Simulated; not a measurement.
# BNH (quartet): wave-function methods side by side at distance B1–H3 = 1.898 Å, cc-pVDZ, part 2 of 2

Gaussian basis; cc-pVDZ, core rule «outside noble gas», up to 2 orbitals frozen. Earlier steps stand in the parts before.

**8. CCSDT(Q) on UHF**

in.yaml reads:

```yaml
crystal:
  periodic: [false, false, false]
  atoms:
    - {symbol: B, position_ang: [0.000000, -0.206670, 0.756536]}
    - {symbol: N, position_ang: [0.000000, 0.065983, -0.721453]}
    - {symbol: H, position_ang: [0.000000, 1.299781, 1.911096]}
basis:
  gaussian: {orbitals: cc-pVDZ}
magnetization: {spin_polarized: true, initial_magnetization: 3}
correlation: {method: ccsdt_q, electrons: outside_noble_gas}
```

Launch:

```bash
> dft run in.yaml --threads 1 --pin off --events-out ev --progress --plain --max-ram 2393MiB
```

Standard output (excerpt; [...] marks lines left out):

```text
Functional definition: HF
  name "HF"
  cite "Fock, Z. Phys. 61, 126 (1930) doi:10.1007/BF01340294"
  parent pbe
[...]
595 factors; integrals over basis functions are off by at most 1.3e-7 eV
[...]
mean field -2163.53015597 eV, -79.5082667385 hartree, gradient 1.9e-6 eV, S^2 3.923157; 7 other end points of the search recorded, 0 dependent functions left out
determinant -2163.53015597 eV, -79.5082667385 hartree, with singles and doubles -2168.60902772 eV, -79.6949118326 hartree
determinant -2162.01012538 eV, -79.4524066445 hartree, with singles and doubles -2167.72250395 eV, -79.6623326849 hartree
determinant -2161.67417637 eV, -79.4400607462 hartree, with singles and doubles -2167.41519893 eV, -79.6510394339 hartree
determinant -2161.56824299 eV, -79.4361677664 hartree, with singles and doubles -2166.15846858 eV, -79.6048554454 hartree
2 core orbitals not correlated: weight in the atoms' cores, before any rotation towards them, 1.000 or more for the frozen orbitals, at most 0.000 for the correlated occupied ones
reference -2163.53015597 eV, -79.5082667385 hartree; 6, 3 occupied and 25, 28 virtual orbitals, 595 factors
second order -3.98920784 eV of doubles, -0.00000000 eV of singles
cycle   1  -4.59307472 eV  change   -6.0e-1 eV  update   8.2e-2
[...]
cycle  27  -5.29980960 eV  change    4.3e-7 eV  update   3.8e-7
perturbative correction -0.01348010 eV, -0.0004953846 hartree
Total energy: -2168.84344568 eV, -79.7035265337 hartree
```

Wall time 10 s (1 thread of Arm Neoverse V1, shared host).

From the report: ⟨S²⟩ of the determinant 3.923 (pure quartet: 3.75); correlation -5.3133 eV; T1 0.059; largest double amplitude 0.14.

**9. CASSCF and MRCISD+Q, 5 electrons in 5 orbitals**

Changes to in.yaml since step 8:

```diff
@@ -8,3 +8,3 @@
   gaussian: {orbitals: cc-pVDZ}
-magnetization: {spin_polarized: true, initial_magnetization: 3}
-correlation: {method: ccsdt_q, electrons: outside_noble_gas}
+magnetization: {spin_polarized: false, initial_magnetization: 3}
+correlation: {method: fic_mrcisd_q, electrons: outside_noble_gas, active_space: {window: {electrons: 5, orbitals: 5}}}
```

Same command.

Standard output (excerpt; [...] marks lines left out):

```text
Functional definition: HF
  name "HF"
  cite "Fock, Z. Phys. 61, 126 (1930) doi:10.1007/BF01340294"
  parent pbe
[...]
314 factors; integrals over basis functions are off by at most 1.5e-3 eV
[...]
mean field -2163.03514755 eV, -79.4900755146 hartree, gradient 2.8e-6 eV, S^2 3.750000; 8 other end points of the search recorded, 0 dependent functions left out
reference -2163.03514755 eV, -79.4900755146 hartree; 8, 5 occupied and 25, 28 virtual orbitals, 314 factors
state -2163.98402516 eV, -79.5249461237 hartree
contracted CI cycle   1: correlation 0.00000000 eV, 0.0000000000 hartree, residual 1.85e1 eV
contracted CI cycle   2: correlation -4.26418786 eV, -0.1567060133 hartree, residual 2.55e0 eV
contracted CI cycle   3: correlation -4.39230399 eV, -0.1614141943 hartree, residual 8.91e-1 eV
contracted CI cycle   4: correlation -4.40910484 eV, -0.1620316142 hartree, residual 3.25e-1 eV
contracted CI cycle   5: correlation -4.41160830 eV, -0.1621236149 hartree, residual 1.34e-1 eV
contracted CI cycle   6: correlation -4.41197442 eV, -0.1621370694 hartree, residual 5.22e-2 eV
contracted CI cycle   7: correlation -4.41202804 eV, -0.1621390398 hartree, residual 1.93e-2 eV
contracted CI cycle   8: correlation -4.41203595 eV, -0.1621393305 hartree, residual 8.94e-3 eV
contracted CI cycle   9: correlation -4.41203796 eV, -0.1621394046 hartree, residual 4.60e-3 eV
contracted CI cycle  10: correlation -4.41203852 eV, -0.1621394251 hartree, residual 2.27e-3 eV
contracted CI cycle  11: correlation -4.41203865 eV, -0.1621394297 hartree, residual 1.08e-3 eV
state -2163.98402516 eV, -79.5249461237 hartree; corrected -2168.72694123 eV, -79.6992450742 hartree
Total energy: -2168.72694123 eV, -79.6992450742 hartree
```

Wall time 1.1 s (1 thread of Arm Neoverse V1, shared host).

From the report: 17 determinants; active occupations 1.91, 1.00, 1.00, 1.00, 0.09.

**10. CASSCF and NEVPT2, 5 electrons in 5 orbitals**

Changes to in.yaml since step 9:

```diff
@@ -9,2 +9,2 @@
 magnetization: {spin_polarized: false, initial_magnetization: 3}
-correlation: {method: fic_mrcisd_q, electrons: outside_noble_gas, active_space: {window: {electrons: 5, orbitals: 5}}}
+correlation: {method: sc_nevpt2, electrons: outside_noble_gas, active_space: {window: {electrons: 5, orbitals: 5}}}
```

Same command.

Standard output (excerpt; [...] marks lines left out):

```text
Functional definition: HF
  name "HF"
  cite "Fock, Z. Phys. 61, 126 (1930) doi:10.1007/BF01340294"
  parent pbe
[...]
314 factors; integrals over basis functions are off by at most 1.5e-3 eV
[...]
mean field -2163.03514755 eV, -79.4900755146 hartree, gradient 2.8e-6 eV, S^2 3.750000; 8 other end points of the search recorded, 0 dependent functions left out
reference -2163.03514755 eV, -79.4900755146 hartree; 8, 5 occupied and 25, 28 virtual orbitals, 314 factors
state -2163.98402516 eV, -79.5249461237 hartree
state -2163.98402516 eV, -79.5249461237 hartree; corrected -2167.80720583 eV, -79.6654454219 hartree
Total energy: -2167.80720583 eV, -79.6654454219 hartree
```

Wall time 0.72 s (1 thread of Arm Neoverse V1, shared host).

From the report: 17 determinants; active occupations 1.91, 1.00, 1.00, 1.00, 0.09.

**11. CASSCF and MRCISD+Q, 9 electrons in 9 orbitals**

Changes to in.yaml since step 10:

```diff
@@ -9,2 +9,2 @@
 magnetization: {spin_polarized: false, initial_magnetization: 3}
-correlation: {method: sc_nevpt2, electrons: outside_noble_gas, active_space: {window: {electrons: 5, orbitals: 5}}}
+correlation: {method: fic_mrcisd_q, electrons: outside_noble_gas, active_space: {window: {electrons: 9, orbitals: 9}, shells: [{species: B, l: s, shell: 2}, {species: B, l: p, shell: 2}, {species: H, l: s, shell: 1}, {species: "N", l: s, shell: 2}, {species: "N", l: p, shell: 2}]}}
```

The command is unchanged.

Standard output (excerpt; [...] marks lines left out):

```text
Functional definition: HF
  name "HF"
  cite "Fock, Z. Phys. 61, 126 (1930) doi:10.1007/BF01340294"
  parent pbe
[...]
595 factors; integrals over basis functions are off by at most 1.3e-7 eV
[...]
mean field -2163.03516656 eV, -79.4900762130 hartree, gradient 2.8e-6 eV, S^2 3.750000; 8 other end points of the search recorded, 0 dependent functions left out
reference -2163.03516656 eV, -79.4900762130 hartree; 8, 5 occupied and 25, 28 virtual orbitals, 595 factors
state -2165.28359705 eV, -79.5727045098 hartree
contracted CI cycle   1: correlation 0.00000000 eV, 0.0000000000 hartree, residual 1.65e1 eV
contracted CI cycle   2: correlation -3.25804525 eV, -0.1197309545 hartree, residual 2.86e0 eV
contracted CI cycle   3: correlation -3.36177928 eV, -0.1235431099 hartree, residual 5.71e-1 eV
contracted CI cycle   4: correlation -3.36641659 eV, -0.1237135279 hartree, residual 1.35e-1 eV
contracted CI cycle   5: correlation -3.36665737 eV, -0.1237223762 hartree, residual 3.11e-2 eV
contracted CI cycle   6: correlation -3.36667032 eV, -0.1237228524 hartree, residual 7.71e-3 eV
contracted CI cycle   7: correlation -3.36667110 eV, -0.1237228810 hartree, residual 1.96e-3 eV
contracted CI cycle   8: correlation -3.36667115 eV, -0.1237228828 hartree, residual 4.43e-4 eV
state -2165.28359705 eV, -79.5727045098 hartree; corrected -2168.81702689 eV, -79.7025556610 hartree
Total energy: -2168.81702689 eV, -79.7025556610 hartree
Checks for a lower state left out: starts, orbital_swaps
```

Wall time 4 s (1 thread of Arm Neoverse V1, shared host); peak memory 0.33 GiB.

From the report: 3,528 determinants; active occupations 1.99, 1.97, 1.90, 1.01, 0.99, 0.99, 0.10, 0.03, 0.03.

**12. CASSCF and NEVPT2, 9 electrons in 9 orbitals**

in.yaml reads:

```yaml
crystal:
  periodic: [false, false, false]
  atoms:
    - {symbol: B, position_ang: [0.000000, -0.206670, 0.756536]}
    - {symbol: N, position_ang: [0.000000, 0.065983, -0.721453]}
    - {symbol: H, position_ang: [0.000000, 1.299781, 1.911096]}
basis:
  gaussian: {orbitals: cc-pVDZ}
magnetization: {spin_polarized: false, initial_magnetization: 3}
correlation: {method: sc_nevpt2, electrons: outside_noble_gas, active_space: {window: {electrons: 9, orbitals: 9}, shells: [{species: B, l: s, shell: 2}, {species: B, l: p, shell: 2}, {species: H, l: s, shell: 1}, {species: "N", l: s, shell: 2}, {species: "N", l: p, shell: 2}]}}
```

The command is unchanged.

Standard output (excerpt; [...] marks lines left out):

```text
Functional definition: HF
  name "HF"
  cite "Fock, Z. Phys. 61, 126 (1930) doi:10.1007/BF01340294"
  parent pbe
[...]
595 factors; integrals over basis functions are off by at most 1.3e-7 eV
[...]
mean field -2163.03516656 eV, -79.4900762130 hartree, gradient 2.8e-6 eV, S^2 3.750000; 8 other end points of the search recorded, 0 dependent functions left out
reference -2163.03516656 eV, -79.4900762130 hartree; 8, 5 occupied and 25, 28 virtual orbitals, 595 factors
state -2165.28359705 eV, -79.5727045098 hartree
state -2165.28359705 eV, -79.5727045098 hartree; corrected -2168.10261708 eV, -79.6763015851 hartree
Total energy: -2168.10261708 eV, -79.6763015851 hartree
Checks for a lower state left out: starts, orbital_swaps
```

Wall time 2.4 s (1 thread of Arm Neoverse V1, shared host).

From the report: 3,528 determinants; active occupations 1.99, 1.97, 1.90, 1.01, 0.99, 0.99, 0.10, 0.03, 0.03.

**13. How many determinants matter**

Natural occupations of the CASSCF valence state about the gap (report; correlated orbitals 1 to 9): 1.989, 1.966, 1.898, 1.011, 0.994, 0.991, 0.098, 0.027, 0.026. The count of effectively unpaired electrons, Σ n²(2 − n)², is 3.08; a single determinant of this spin has 3.

**14. All levels against the top one**

The yardstick is UCCSDT(Q), where the cluster series has nearly closed. Rows without a time come out of other runs: HF, MP2 and CCSD of CCSD(T), CCSDT of CCSDT(Q), CASSCF and MRCISD of the multireference runs.

Differences are taken before rounding.

```csv
method,energy from the lowest RHF (meV),from UCCSDT(Q) (meV),time
RHF,0.0,+5808.3,
UHF,-495.0,+5313.3,
RMP2,-4479.8,+1328.5,
UMP2,-4484.2,+1324.1,
CISD,-5196.4,+611.9,2.2 s
RCCSD,-5560.2,+248.1,
UCCSD,-5587.7,+220.6,
RCCSD(T),-5733.6,+74.7,2 s
UCCSD(T),-5741.3,+67.0,1.4 s
BCCD(T),-5741.5,+66.8,2.4 s
RCCSDT,-5792.2,+16.1,
UCCSDT,-5794.8,+13.5,
RCCSDT(Q),-5804.4,+3.9,13 s
UCCSDT(Q),-5808.3,0,10 s
CASSCF pair,-948.9,+4859.4,
NEVPT2 pair,-4772.1,+1036.2,0.72 s
MRCISD pair,-5360.9,+447.4,
MRCISD+Q pair,-5691.8,+116.5,1.1 s
CASSCF valence,-2248.4,+3559.8,
NEVPT2 valence,-5067.5,+740.8,2.4 s
MRCISD valence,-5615.1,+193.2,
MRCISD+Q valence,-5781.9,+26.4,4 s
```

Among the levels timed on like hardware and quicker than the yardstick, those that no quicker one beats, quickest first: NEVPT2 pair (0.72 s, +1036.2 meV); MRCISD+Q pair (1.1 s, +116.5 meV); UCCSD(T) (1.4 s, +67.0 meV); BCCD(T) (2.4 s, +66.8 meV); MRCISD+Q valence (4 s, +26.4 meV).

**15. Outcome**

The summary covers parts 1 to 2.

| quantity | value |
| --- | --- |
| UCCSDT(Q) below the RHF energy | -5.8083 eV |
| RMP2 from UCCSDT(Q) | +1328.5 meV |
| UMP2 from UCCSDT(Q) | +1324.1 meV |
| RCCSD from UCCSDT(Q) | +248.1 meV |
| RCCSD(T) from UCCSDT(Q) | +74.7 meV |
| UCCSD(T) from UCCSDT(Q) | +67.0 meV |
| RCCSDT(Q) from UCCSDT(Q) | +3.9 meV |
| NEVPT2 pair from UCCSDT(Q) | +1036.2 meV |
| MRCISD+Q pair from UCCSDT(Q) | +116.5 meV |
| NEVPT2 valence from UCCSDT(Q) | +740.8 meV |
| levels within 1 kcal/mol (43 meV) | RCCSDT, UCCSDT, RCCSDT(Q), MRCISD+Q valence |
| T1 diagnostic | 0.056 |
| effectively unpaired electrons | 3.08 |

**Reading.** RCCSD(T) misses by +74.7 meV, 1.3 % of the correlation energy. The occupations are near whole numbers, but T1 = 0.056 shows that the orbitals relax strongly. Of the multireference levels listed MRCISD+Q valence comes nearest in total energy (+26.4 meV), which doesn't show that its space is the better one. These misses are within one basis, not against nature; the frozen cores of restricted and unrestricted runs differ, which can shift their rows.

For cost: MRCISD+Q valence gets within 26.4 meV in 4 s, where UCCSDT(Q) took 10 s; the quickest level in the cost chart, NEVPT2 pair, takes 0.72 s and misses by 1036.2 meV.
